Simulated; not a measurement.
In the unnamed program at the PBEsol level (PAW), Cs in the bcc (W type) structure (Im-3m) relaxes to a = 6.012 Å. Cs has 8 nearest neighbours from 5.21 Å (cubic).

Electronic character: metallic (no gap). Gap from PBEsol with spin–orbit coupling: none (metallic).

The bulk modulus is 2.0 GPa. The relaxed-ion elastic constants in GPa are C11 = 2.3, C12 = 1.9, C44 = 1.6. The elastic constants imply a Debye temperature near 42.3 K. The phonon dispersion is stable (no imaginary branch).

Measured, for comparison: a (Å) 6.039 [static lattice; 0 K; as given in Gábor I. Csonka, John P. Perdew, Adrienn Ruzsinszky et al., Physical Review B (2009), arXiv:0903.4037] against 6.012; B₀ (GPa) 2.1 [static lattice; 0 K; as given in H. Levämäki, M. P. J. Punkkinen, K. Kokko et al., Physical Review B (2014), arXiv:1402.3671] against 2.0; C11 (GPa) 2.6 [temperature not stated; as given in arXiv:1601.06701] against 2.3. The calculation is for a static lattice.

The PBEsol relaxation kept the symmetry of its start. As this level gives no gap, shear constants depend on the k-mesh and smearing (Fermi–Dirac, 0.1 eV here). As this level gives no gap, phonon frequencies hold no LO–TO term and depend on the k-mesh and smearing (Fermi–Dirac, 0.1 eV here). Scalar-relativistic: spin–orbit coupling is off unless named, which matters more the heavier the elements.

Potentials: the earlier of the program's two PAW sets. The files were generated under PBE; for other functionals the program regenerates the frozen cores, and for LDA and PBEsol the local potential too.
